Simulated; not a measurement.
# C4H7ClO: single points with varied inputs

How do the results and run time of C4H7ClO respond when the settings are drawn wide?

Method: the settings change from run to run; program: unnamed code, Gaussian basis.

### 1 The molecule

The structure was relaxed beforehand with PBE0-D4 in a triple-zeta def2 set.

SMILES `C=COCCCl`, 13 atoms, charge 0, spin multiplicity 1.

Atoms are counted from 1 here; the program's logs count them from 0.

Bond lengths: C1–C2 1.324 Å, C1–H7 1.080 Å, C1–H8 1.083 Å, C2–O3 1.352 Å, C2–H9 1.088 Å, O3–C4 1.412 Å, C4–C5 1.508 Å, C4–H10 1.096 Å, C4–H11 1.096 Å, C5–Cl6 1.776 Å, C5–H12 1.089 Å, C5–H13 1.089 Å. Angles: C2–C1–H7 119.5°, C2–C1–H8 121.5°, H7–C1–H8 118.9°, C1–C2–O3 122.6°, C1–C2–H9 122.1°, O3–C2–H9 115.3°, C2–O3–C4 115.3°, O3–C4–C5 106.7°, O3–C4–H10 110.8°, O3–C4–H11 110.8°, C5–C4–H10 110.1°, C5–C4–H11 110.1°, H10–C4–H11 108.4°, C4–C5–Cl6 109.6°, C4–C5–H12 111.0°, C4–C5–H13 111.0°, Cl6–C5–H12 107.9°, Cl6–C5–H13 107.9° and more.

### 2 PBE/def2-TZVP

This run has unrestricted orbitals, the search for lower states set to off.

The input, in.yaml:

```yaml
crystal:
  periodic: [false, false, false]
  atoms:
    - {symbol: C, position_ang: [-1.579149, -1.934518, 0.980629]}
    - {symbol: C, position_ang: [-0.767341, -1.300780, 0.147849]}
    - {symbol: O, position_ang: [-0.274627, -0.068371, 0.407469]}
    - {symbol: C, position_ang: [0.582614, 0.460370, -0.581771]}
    - {symbol: C, position_ang: [1.008760, 1.825241, -0.102056]}
    - {symbol: Cl, position_ang: [2.095934, 2.563454, -1.296493]}
    - {symbol: H, position_ang: [-1.944254, -2.918067, 0.722735]}
    - {symbol: H, position_ang: [-1.888436, -1.490130, 1.918101]}
    - {symbol: H, position_ang: [-0.450935, -1.739433, -0.796726]}
    - {symbol: H, position_ang: [0.061711, 0.544705, -1.542783]}
    - {symbol: H, position_ang: [1.460613, -0.181710, -0.718915]}
    - {symbol: H, position_ang: [1.545984, 1.756894, 0.842538]}
    - {symbol: H, position_ang: [0.149116, 2.482363, 0.019412]}
basis:
  gaussian: {orbitals: def2-TZVP}
magnetization: {spin_polarized: true, initial_magnetization: 0}
hamiltonian: {xc: {name: PBE}}
scf: {lower_state_search: off}
```

On the command line:

```console
> dft run in.yaml --threads 2 --pin off --events-out ev --progress --plain --max-ram 32768MiB --backend cpu
```

The log of the run:

```text
Functional definition: PBE
  name "PBE"
  cite "Perdew, Burke & Ernzerhof, Phys. Rev. Lett. 77, 3865 (1996) doi:10.1103/PhysRevLett.77.3865"
  parent pbe
  parameter kappa = 0.804
  parameter beta = 0.06672455060314922
  exchange = pbe_x(kappa = kappa, mu = beta*pi^2/3)
  correlation = pbe_c(beta = beta)
these checks for a lower state are left out or cut short: stability, starts, cluster_reference, orbital_swaps, neighbouring_geometries, increment
1435 factors; their error is unknown
mean field evaluation 1: about -18806.2179 eV, gradient 5.6e1 eV
mean field evaluation 2: about -18784.8182 eV, gradient 8.2e1 eV
mean field evaluation 4: about -18820.4025 eV, gradient 9.2e0 eV
mean field evaluation 8: about -18820.7349 eV, gradient 2.7e-1 eV
mean field evaluation 16: about -18820.6896 eV, gradient 7.7e-4 eV
mean field -18820.68958870 eV, -691.6475852631 hartree, gradient 5.9e-6 eV, S^2 0.000000; 0 other end points of the search recorded, 0 dependent functions left out
reference -18820.68963457 eV, -691.6475869488 hartree; 28, 28 occupied and 206, 206 virtual orbitals, 1435 factors
Total energy: -18820.68963457 eV, -691.6475869488 hartree
Checks for a lower state left out: stability, starts, cluster_reference, orbital_swaps, neighbouring_geometries, increment
```

Wall time 4.6 s (2 threads of AMD EPYC 7R13, shared host).

⟨S²⟩ 0.000.

### 3 PBEsol/6-31++G**

Options: a point charge of 1.00 e beside it, D4 dispersion.

in.yaml: that of step 2 with these lines changed.

```diff
@@ -17,5 +17,3 @@
 basis:
-  gaussian: {orbitals: def2-TZVP}
-magnetization: {spin_polarized: true, initial_magnetization: 0}
-hamiltonian: {xc: {name: PBE}}
-scf: {lower_state_search: off}
+  gaussian: {orbitals: "6-31++G**", point_charges: [{charge: 1.00, position_ang: [4.964, -0.778, 0.929]}]}
+hamiltonian: {xc: {name: PBEsol}, dispersion: d4}
```

Launched as before.

The log of the run:

```text
Functional definition: PBEsol
  name "PBEsol"
  cite "Perdew et al., Phys. Rev. Lett. 100, 136406 (2008) doi:10.1103/PhysRevLett.100.136406"
  cite "Perdew, Burke & Ernzerhof, Phys. Rev. Lett. 77, 3865 (1996) doi:10.1103/PhysRevLett.77.3865"
  parent pbesol
  exchange = pbesol_x
  correlation = pbesol_c
1602 factors; their error is unknown
mean field evaluation 1: about -18757.8833 eV, gradient 8.0e1 eV
mean field evaluation 2: about -18700.9918 eV, gradient 1.4e2 eV
mean field evaluation 4: about -18773.2700 eV, gradient 1.7e1 eV
mean field evaluation 8: about -18774.0334 eV, gradient 2.9e-1 eV
mean field evaluation 16: about -18773.9494 eV, gradient 1.9e-3 eV
mean field -18773.94935843 eV, -689.9299134823 hartree, gradient 5.9e-5 eV, S^2 0.000000; 0 other end points of the search recorded, 0 dependent functions left out
reference -18773.94945376 eV, -689.9299169858 hartree; 28, 28 occupied and 132, 132 virtual orbitals, 1602 factors
Total energy: -18774.03532178 eV, -689.9330725771 hartree
```

Run time: 3.3 s. Hardware: 2 threads of AMD EPYC 7R13, shared host.

### 4 B3LYP/cc-pVDZ

in.yaml: that of step 3 with these lines changed.

```diff
@@ -17,3 +17,3 @@
 basis:
-  gaussian: {orbitals: "6-31++G**", point_charges: [{charge: 1.00, position_ang: [4.964, -0.778, 0.929]}]}
-hamiltonian: {xc: {name: PBEsol}, dispersion: d4}
+  gaussian: {orbitals: cc-pVDZ}
+hamiltonian: {xc: {name: B3LYP}}
```

Launched as before.

The log of the run (excerpt; [...] marks lines left out):

```text
Functional definition: B3LYP
  name "B3LYP"
  cite "Stephens, Devlin, Chabalowski & Frisch, J. Phys. Chem. 98, 11623 (1994) doi:10.1021/j100096a001"
  cite "Becke, Phys. Rev. A 38, 3098 (1988) doi:10.1103/PhysRevA.38.3098"
  cite "Lee, Yang & Parr, Phys. Rev. B 37, 785 (1988) doi:10.1103/PhysRevB.37.785"
  cite "Vosko, Wilk & Nusair, Can. J. Phys. 58, 1200 (1980) doi:10.1139/p80-159"
[...]
1533 factors; their error is unknown
[...]
mean field -18831.73645993 eV, -692.0535502929 hartree, gradient 7.0e-5 eV, S^2 0.000000; 0 other end points of the search recorded, 0 dependent functions left out
reference -18831.73672121 eV, -692.0535598949 hartree; 28, 28 occupied and 95, 95 virtual orbitals, 1533 factors
Total energy: -18831.73672121 eV, -692.0535598949 hartree
```

It took 2.6 s on 2 threads of AMD EPYC 7R13, shared host.

### 5 wB97X/ANO-RCC-VTZP

Set apart from the defaults: atoms shaken by 0.03 Å, density fitting with cc-pVTZ-jkfit.

The input, in.yaml:

```yaml
crystal:
  periodic: [false, false, false]
  atoms:
    - {symbol: C, position_ang: [-1.593056, -1.915009, 0.952342]}
    - {symbol: C, position_ang: [-0.737839, -1.306508, 0.154767]}
    - {symbol: O, position_ang: [-0.305064, -0.086535, 0.419293]}
    - {symbol: C, position_ang: [0.546132, 0.484298, -0.624885]}
    - {symbol: C, position_ang: [0.977659, 1.855710, -0.096007]}
    - {symbol: Cl, position_ang: [2.036864, 2.541820, -1.320490]}
    - {symbol: H, position_ang: [-2.018572, -2.926357, 0.732841]}
    - {symbol: H, position_ang: [-1.888497, -1.507816, 1.907048]}
    - {symbol: H, position_ang: [-0.454480, -1.765797, -0.769878]}
    - {symbol: H, position_ang: [0.045474, 0.524380, -1.562449]}
    - {symbol: H, position_ang: [1.434136, -0.146162, -0.695687]}
    - {symbol: H, position_ang: [1.578238, 1.732541, 0.863926]}
    - {symbol: H, position_ang: [0.139644, 2.462091, -0.021062]}
basis:
  gaussian: {orbitals: ANO-RCC-VTZP, fitting: {mean_field: cc-pVTZ-jkfit}}
hamiltonian: {xc: {name: wB97X}}
```

On the command line:

```console
> dft run in.yaml --threads 2 --pin off --events-out ev --progress --plain --max-ram 32768MiB --backend cuda --devices 0, --max-vram 18GiB
```

The log of the run (excerpt; [...] marks lines left out):

```text
Functional definition: wB97X
  name "wB97X"
  cite "Chai & Head-Gordon, J. Chem. Phys. 128, 084106 (2008) doi:10.1063/1.2834918"
  cite "Becke, J. Chem. Phys. 107, 8554 (1997) doi:10.1063/1.475007"
[...]
  # The coefficients of nought are those of the uniform gas.
[...]
      + exact_x_lr(omega)
[...]
      + integral(e_c_pw_opposite_spin*poly(b97_u_opposite, 1, cos1, cos2, cos3, cos4))
726 factors; integrals over basis functions are off by at most 4.0e-1 eV
726 factors; integrals over basis functions are off by at most 1.6e-3 eV
[...]
mean field -18874.11620521 eV, -693.6109772059 hartree, gradient 2.2e-5 eV, S^2 0.000000; 0 other end points of the search recorded, 0 dependent functions left out
reference -18874.11614127 eV, -693.6109748564 hartree; 28, 28 occupied and 254, 254 virtual orbitals, 726 factors
Total energy: -18874.11614127 eV, -693.6109748564 hartree
Relativity: scalar
```

Run time: 16 s. Hardware: 1 × H100 (card shared with other runs) with 2 threads of AMD EPYC 7R13, shared host; peak host memory 0.91 GiB.

### 6 B2PLYP/def2-SVP

The input, in.yaml:

```yaml
crystal:
  periodic: [false, false, false]
  atoms:
    - {symbol: C, position_ang: [-1.579149, -1.934518, 0.980629]}
    - {symbol: C, position_ang: [-0.767341, -1.300780, 0.147849]}
    - {symbol: O, position_ang: [-0.274627, -0.068371, 0.407469]}
    - {symbol: C, position_ang: [0.582614, 0.460370, -0.581771]}
    - {symbol: C, position_ang: [1.008760, 1.825241, -0.102056]}
    - {symbol: Cl, position_ang: [2.095934, 2.563454, -1.296493]}
    - {symbol: H, position_ang: [-1.944254, -2.918067, 0.722735]}
    - {symbol: H, position_ang: [-1.888436, -1.490130, 1.918101]}
    - {symbol: H, position_ang: [-0.450935, -1.739433, -0.796726]}
    - {symbol: H, position_ang: [0.061711, 0.544705, -1.542783]}
    - {symbol: H, position_ang: [1.460613, -0.181710, -0.718915]}
    - {symbol: H, position_ang: [1.545984, 1.756894, 0.842538]}
    - {symbol: H, position_ang: [0.149116, 2.482363, 0.019412]}
basis:
  gaussian: {orbitals: def2-SVP}
hamiltonian: {xc: {name: B2PLYP}}
output: {forces: true}
```

On the command line:

```console
> dft run in.yaml --threads 2 --pin off --events-out ev --progress --plain --max-ram 32768MiB --backend cpu
```

The log of the run (excerpt; [...] marks lines left out):

```text
Functional definition: B2PLYP
  name "B2PLYP"
  cite "Grimme, J. Chem. Phys. 124, 034108 (2006) doi:10.1063/1.2148954"
  cite "Becke, Phys. Rev. A 38, 3098 (1988) doi:10.1103/PhysRevA.38.3098"
  cite "Lee, Yang & Parr, Phys. Rev. B 37, 785 (1988) doi:10.1103/PhysRevB.37.785"
[...]
1238 factors; integrals over basis functions are off by at most 1.3e-3 eV
[...]
mean field -18803.71391510 eV, -691.0237407648 hartree, gradient 4.3e-6 eV, S^2 0.000000; 0 other end points of the search recorded, 0 dependent functions left out
10 core orbitals not correlated: weight in the atoms' cores, before any rotation towards them, 1.000 or more for the frozen orbitals, at most 0.000 for the correlated occupied ones
reference -18803.71408697 eV, -691.0237470808 hartree; 18, 18 occupied and 95, 95 virtual orbitals, 1238 factors
second order -28.58932413 eV of doubles, -0.00000000 eV of singles
[...]
Atom 3 at     0.582614     0.460370    -0.581771 Å, force    -0.132197     0.031322     0.251433 eV/Å
Atom 4 at     1.008760     1.825241    -0.102056 Å, force     0.045812    -0.023892    -0.098973 eV/Å
Atom 5 at     2.095934     2.563454    -1.296493 Å, force     0.262448     0.188751    -0.278749 eV/Å
Atom 6 at    -1.944254    -2.918067     0.722735 Å, force    -0.109759    -0.279383    -0.063131 eV/Å
Atom 7 at    -1.888436    -1.490130     1.918101 Å, force    -0.064062     0.139718     0.237684 eV/Å
Atom 8 at    -0.450935    -1.739433    -0.796726 Å, force     0.070942    -0.128813    -0.239496 eV/Å
Atom 9 at     0.061711     0.544705    -1.542783 Å, force    -0.074365     0.036067    -0.232939 eV/Å
Atom 10 at     1.460613    -0.181710    -0.718915 Å, force     0.210892    -0.112178    -0.064971 eV/Å
Atom 11 at     1.545984     1.756894     0.842538 Å, force     0.067441    -0.049850     0.260876 eV/Å
Atom 12 at     0.149116     2.482363     0.019412 Å, force    -0.238217     0.108451     0.080940 eV/Å
Dipole moment:    -0.044471    -0.141739    -0.051930 e Å
```

Wall time 9.5 s (2 threads of AMD EPYC 7R13, shared host).

Largest force 0.542 eV/Å, dipole 0.76 D.

### 7 wPBEh/def2-SVP

This run has atoms shaken by 0.08 Å, a point charge of 1.00 e beside it, high accuracy.

The input, in.yaml:

```yaml
crystal:
  periodic: [false, false, false]
  atoms:
    - {symbol: C, position_ang: [-1.635304, -1.802803, 0.883073]}
    - {symbol: C, position_ang: [-0.862841, -1.324155, 0.252798]}
    - {symbol: O, position_ang: [-0.236789, -0.121626, 0.428229]}
    - {symbol: C, position_ang: [0.648851, 0.340198, -0.490842]}
    - {symbol: C, position_ang: [1.168451, 1.790610, -0.125218]}
    - {symbol: Cl, position_ang: [2.091976, 2.725093, -1.293879]}
    - {symbol: H, position_ang: [-1.886387, -2.991511, 0.633066]}
    - {symbol: H, position_ang: [-1.914690, -1.507484, 1.940426]}
    - {symbol: H, position_ang: [-0.454493, -1.831727, -0.895530]}
    - {symbol: H, position_ang: [0.105641, 0.564501, -1.654993]}
    - {symbol: H, position_ang: [1.425262, -0.193734, -0.780108]}
    - {symbol: H, position_ang: [1.658610, 1.818646, 0.834391]}
    - {symbol: H, position_ang: [0.148921, 2.409380, 0.042217]}
basis:
  gaussian: {orbitals: def2-SVP, point_charges: [{charge: 1.00, position_ang: [5.717, -0.012, -0.119]}]}
hamiltonian: {xc: {name: wPBEh}}
accuracy: high
output: {forces: true}
```

Launched as before.

The log of the run (excerpt; [...] marks lines left out):

```text
Functional definition: wPBEh
  name "wPBEh"
  cite "Heyd, Scuseria & Ernzerhof, J. Chem. Phys. 118, 8207 (2003) doi:10.1063/1.1564060"
  cite "Krukau, Vydrov, Izmaylov & Scuseria, J. Chem. Phys. 125, 224106 (2006) doi:10.1063/1.2404663"
  cite "Heyd & Scuseria, J. Chem. Phys. 120, 7274 (2004) doi:10.1063/1.1668634"
  cite "Ernzerhof & Perdew, J. Chem. Phys. 109, 3313 (1998) doi:10.1063/1.476928"
  cite "Perdew, Burke & Ernzerhof, Phys. Rev. Lett. 77, 3865 (1996) doi:10.1103/PhysRevLett.77.3865"
  parent pbe
[...]
2973 factors; integrals over basis functions are off by at most 6.8e-8 eV
114 factors; integrals over basis functions are off by at most 2.1e-9 eV
[...]
mean field -18807.22885034 eV, -691.1529122523 hartree, gradient 9.6e-8 eV, S^2 0.000000; 0 other end points of the search recorded, 0 dependent functions left out
[...]
Atom 3 at     0.648851     0.340198    -0.490842 Å, force    -4.512957     5.844577    -3.511837 eV/Å
Atom 4 at     1.168451     1.790610    -0.125218 Å, force    -4.493896     0.440905     0.757305 eV/Å
Atom 5 at     2.091976     2.725093    -1.293879 Å, force     0.336156    -0.595718    -0.333914 eV/Å
Atom 6 at    -1.886387    -2.991511     0.633066 Å, force     0.127579     3.463093     0.654675 eV/Å
Atom 7 at    -1.914690    -1.507484     1.940426 Å, force    -0.019874    -0.014726    -1.363792 eV/Å
Atom 8 at    -0.454493    -1.831727    -0.895530 Å, force    -1.179733     1.354551     3.343902 eV/Å
Atom 9 at     0.105641     0.564501    -1.654993 Å, force     1.140056    -0.734235     3.041024 eV/Å
Atom 10 at     1.425262    -0.193734    -0.780108 Å, force     4.249143    -3.829335    -0.839494 eV/Å
Atom 11 at     1.658610     1.818646     0.834391 Å, force     0.590880    -0.094276     0.638037 eV/Å
Atom 12 at     0.148921     2.409380     0.042217 Å, force     2.255929    -1.256166    -0.213401 eV/Å
Dipole moment:    -0.304619    -0.348707     0.162214 e Å
```

It took 11 s on 2 threads of AMD EPYC 7R13, shared host.

Largest force 29.378 eV/Å, dipole 2.36 D.

(Continued in part 2 of 2.)
